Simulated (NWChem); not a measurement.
**B3LYP/6-31G(d) (spherical functions) run of CH2Cl2 (dichloromethane)**

Wanted: energy and forces of CH2Cl2 (dichloromethane). 

The calculation is run with NWChem 7.3.0.

1 further run of the same task is left out (set aside as unsound or not needed). Runs told in other sessions of the task aren't counted.

**What was measured.**

NIST CCCBDB quotes, for the gas: dipole moment 1.6 D.

How close the calculation comes is told below.

## (1) Starting point

CH2Cl2: 5 atoms, total charge 0, spin state singlet. SMILES: `ClCCl`. The coordinates come from a PBE0-D4/def2-TZVP relaxation.

Bond lengths: Cl1–C2 1.762 Å, C2–Cl3 1.762 Å, C2–H4 1.086 Å, C2–H5 1.086 Å. Angles: Cl1–C2–Cl3 112.9°, Cl1–C2–H4 108.1°, Cl1–C2–H5 108.1°, Cl3–C2–H4 108.1°, Cl3–C2–H5 108.1°, H4–C2–H5 111.4°.

## (2) Energy and gradient at B3LYP/6-31G(d) (spherical functions)

The input, ch2cl2.xyz:

```xyz
5

Cl     1.630750    -0.338670     0.265360
C     -0.101090    -0.082670     0.062890
Cl    -0.474220     1.284450    -0.984760
H     -0.525010    -0.976700    -0.384090
H     -0.530410     0.113600     1.040610
```

The input, run.py:

```python
from ase.io import read
from ase.calculators.nwchem import NWChem

molecule = read('ch2cl2.xyz')

calc = NWChem(
    label='ch2cl2',
    theory='dft',
    memory='2200 mb',
    basis='6-31G*',
    basispar='spherical bse',
    dft={'xc': 'b3lyp', 'mult': '1', 'grid': 'xfine', 'convergence': 'energy 1e-08', 'iterations': '100', 'mulliken': None},
)
molecule.calc = calc

forces = molecule.get_forces()
print("Total energy (eV):", round(molecule.get_potential_energy(), 6))
print("forces (eV/A):")
for s, f in zip(molecule.symbols, forces):
    print(f"{s:2s} {f[0]:10.5f} {f[1]:10.5f} {f[2]:10.5f}")
print("dipole (e A):", molecule.get_dipole_moment().round(4))
```

On the command line:

```bash
$ export ASE_NWCHEM_COMMAND="nwchem PREFIX.nwi > PREFIX.nwo"
$ python run.py
```

Standard output:

```text
Total energy (eV): -26114.443839
forces (eV/A):
Cl    0.68247   -0.15262    0.11940
C    -0.31712   -0.25942    0.19705
Cl   -0.21212    0.53721   -0.41189
H    -0.07641   -0.09081    0.01080
H    -0.07677   -0.03435    0.08469
dipole (e A): [-0.2622 -0.2144  0.1631]
```

The calculator wrote ch2cl2.nwi:

```
title "ch2cl2"

permanent_dir ch2cl2

scratch_dir ch2cl2

start ch2cl2

geometry units angstrom nocenter noautosym noautoz
  Cl 1.6307499999999999e+00 -3.3867000000000003e-01 2.6535999999999998e-01
  C  -1.0109000000000000e-01 -8.2669999999999993e-02 6.2890000000000001e-02
  Cl -4.7421999999999997e-01 1.2844500000000001e+00 -9.8475999999999997e-01
  H  -5.2500999999999998e-01 -9.7670000000000001e-01 -3.8408999999999999e-01
  H  -5.3041000000000005e-01 1.1360000000000001e-01 1.0406100000000000e+00
end

memory 2200 mb

basis spherical bse noprint
   * library 6-31G*
end

dft
  xc b3lyp
  mult 1
  grid xfine
  convergence energy 1e-08
  iterations 100
  mulliken
end

task dft gradient
```

ch2cl2.nwo, shortened:

```text
[...]
      One electron energy =    -1591.502106443922
[... 1 line left out ...]
    Exchange-Corr. energy =      -62.726950338711
[... 6 lines left out ...]
                       DFT Final Molecular Orbital Analysis
[... 447 lines left out ...]
          Convergence on density requested:  1.00D-05
[...]
  wavefunction    = closed shell
                         DFT ENERGY GRADIENTS
    atom               coordinates                        gradient
                 x          y          z           x          y          z
   1 Cl      3.081671  -0.639994   0.501458   -0.013272   0.002968  -0.002322
   2 C      -0.191032  -0.156224   0.118845    0.006167   0.005045  -0.003832
   3 Cl     -0.896146   2.427259  -1.860927    0.004125  -0.010447   0.008010
   4 H      -0.992125  -1.845695  -0.725825    0.001486   0.001766  -0.000210
   5 H      -1.002330   0.214673   1.966468    0.001493   0.000668  -0.001647
[...]
```

It took 13 s on 1 thread of Intel Xeon at 2.60GHz (Ice Lake), shared host; peak memory 0.12 GiB.

## (3) Summary of results

Level: B3LYP/6-31G* (spherical functions).

```
                quantity          value
            total energy  -959.68812 Eh
           dipole moment         1.81 D
             HOMO energy       -8.38 eV
             LUMO energy       -0.13 eV
           HOMO–LUMO gap        8.25 eV
largest force on an atom     0.709 eV/Å
```

What this shows: The largest force is 0.71 eV/Å: the shape isn't a stationary point for this species at this level. The measured dipole moment is 1.60 D (NIST CCCBDB); the computed value is 0.21 D (13 %) too high.
